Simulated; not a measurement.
YN (rock salt, space group No. 225), plane-wave PAW PBE, all energies at zero smearing, with the estimated change up to a 700 eV cutoff added, with one set of potentials and settings (totals compare only within such a set). Cell of 2 atoms (1 Y, 1 N): -4236.085 eV.

```
element                reference phase  E (eV/atom)
-------  -----------------------------  -----------
Y        P6_3/mmc, 2 atoms in the cell   -3848.6668
N            Pa-3, 8 atoms in the cell    -384.0325
```

Formation energy per atom, worked out: (-4236.085 − 1×(-3848.6668) − 1×(-384.0325))/2 = -1.693 eV/atom (-163 kJ per mol of atoms), at 0 K, without zero-point energy or fitted corrections.

Measured, for comparison: ΔH_f (eV/atom) -1.55 [room temperature; 298 K; as given in Rico Friedrich, Stefano Curtarolo, The Journal of Chemical Physics (2024), arXiv:2310.18187] against -1.69. The calculation is for a static lattice.

Space group Fm-3m (rock salt). Symmetry was held in the PBE relaxation. The run is not spin-polarised. The references are the lowest solids computed at this level, not always the standard phases (solids in place of the gases).

Potentials: the later of the program's two PAW sets.
